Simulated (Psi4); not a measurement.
CHO (SMILES [CH-]=O), charge -1, singlet, at the geometry of the source list (a gas-phase anion, which may not be bound at this level); PBE0/cc-pVTZ (Psi4).

Here is a job for Psi4.
```
memory 2 GB

molecule mol {
-1 1
  O     0.000000    0.311463    1.009260
  C     0.000000    0.311463   -0.210855
  H     0.000000   -0.622927   -0.798405
}

set basis cc-pvtz
set reference rks

energy('pbe0')
print_variables()
```

Task: Write the output that Psi4 gives for this input, abridged.

Result: 
```
   => Loading Basis Set <=

    Name: CC-PVTZ
    Role: ORBITAL
    Keyword: BASIS

         ---------------------------------------------------------
                                   SCF
               by Justin Turney, Rob Parrish, Andy Simmonett
                          and Daniel G. A. Smith
                              RKS Reference
         ---------------------------------------------------------

  ==> Geometry <==

    Molecular point group: cs
    Full point group: Cs

    Geometry (in Angstrom), charge = -1, multiplicity = 1:

       Center              X                  Y                   Z               Mass
    ------------   -----------------  -----------------  -----------------  -----------------
         O           -0.032469402655    -0.567642582547     0.000000000000    15.994914619570
         C           -0.032469402655     0.652472417453     0.000000000000    12.000000000000
         H            0.901920597345     1.240022417453     0.000000000000     1.007825032230

  Running in cs symmetry.

  Rotational constants: A =     23.20911  B =      1.41243  C =      1.33141 [cm^-1]
  Rotational constants: A = 695791.59325  B =  42343.62509  C =  39914.55445 [MHz]
  Nuclear repulsion =   25.775123084387761

  Charge       = -1
  Multiplicity = 1
  Electrons    = 16
  Nalpha       = 8
  Nbeta        = 8

  ==> Algorithm <==

  SCF Algorithm Type is DF.
  DIIS enabled.
  MOM disabled.
  Fractional occupation disabled.
  Guess Type is SAD.
  Energy threshold   = 1.00e-06
  Density threshold  = 1.00e-06
  Integral threshold = 1.00e-12

  ==> Primary Basis <==

  Basis Set: CC-PVTZ
    Blend: CC-PVTZ
    Number of shells: 26
    Number of basis functions: 74
    Number of Cartesian functions: 85
    Spherical Harmonics?: true
    Max angular momentum: 3

  ==> DFT Potential <==

   => LibXC <=

    Version 7.1.2
    S. Lehtola, C. Steigemann, M. J. T. Oliveira, and M. A. L. Marques,  SoftwareX 7, 1–5 (2018) (10.1016/j.softx.2017.11.002)

   => Composite Functional: PBE0 <=

    PBE0 Hyb-GGA Exchange-Correlation Functional

    C. Adamo and V. Barone,  J. Chem. Phys. 110, 6158 (1999) (10.1063/1.478522)
    M. Ernzerhof and G. E. Scuseria,  J. Chem. Phys. 110, 5029 (1999) (10.1063/1.478401)

    Deriv               =              1
    GGA                 =           TRUE
    Meta                =          FALSE

    Exchange Hybrid     =           TRUE
    MP2 Hybrid          =          FALSE

   => Exchange Functionals <=

[...]
   @DF-RKS iter   4:  -113.73875612212697   -1.75250e-02   1.57079e-03 DIIS/ADIIS
   @DF-RKS iter   5:  -113.74187587290386   -3.11975e-03   2.29431e-04 DIIS/ADIIS
   @DF-RKS iter   6:  -113.74196427654078   -8.84036e-05   3.68999e-05 DIIS
   @DF-RKS iter   7:  -113.74196621406894   -1.93753e-06   4.29725e-06 DIIS
   @DF-RKS iter   8:  -113.74196623913727   -2.50683e-08   1.07665e-06 DIIS
   @DF-RKS iter   9:  -113.74196624095396   -1.81669e-09   1.43138e-07 DIIS
  Energy and wave function converged.

  ==> Post-Iterations <==

   Electrons on quadrature grid:
      Ntotal   =   16.0000012139 ; deviation = 1.214e-06

    Orbital Energies [Eh]
    ---------------------

    Doubly Occupied:

[...]
    Virtual:

[...]
    Final Occupation by Irrep:
             Ap   App
    DOCC [     7,    1 ]
    NA   [     7,    1 ]
    NB   [     7,    1 ]

  @DF-RKS Final Energy:  -113.74196624095396

   => Energetics <=

    Nuclear Repulsion Energy =             25.7751230843877615
    One-Electron Energy =                -210.6609468187587595
    Two-Electron Energy =                  82.0940201270486654
    DFT Exchange-Correlation Energy =     -10.9501626336316225
    Empirical Dispersion Energy =           0.0000000000000000
    VV10 Nonlocal Energy =                  0.0000000000000000
    Total Energy =                       -113.7419662409539569

Computation Completed

Properties will be evaluated at   0.000000,   0.000000,   0.000000 [a0]

Properties computed using the SCF density matrix

 Multipole Moments:

 ------------------------------------------------------------------------------------
     Multipole            Electronic (a.u.)      Nuclear  (a.u.)        Total (a.u.)
 ------------------------------------------------------------------------------------

 L = 1.  Multiply by 2.5417464519 to convert [e a0] to [Debye]
 Dipole X            :         -0.5898975            0.8453670            0.2554696
 Dipole Y            :         -1.7860018            1.1597557           -0.6262462
 Dipole Z            :          0.0000000            0.0000000            0.0000000
 Magnitude           :                                                    0.6763498

 ------------------------------------------------------------------------------------

  Variable Map:
  ----------------------------------------------------------------------------
[...]
  Array Variable Map:
  ----------------------------------------------------------------------------
[...]
[...]
```
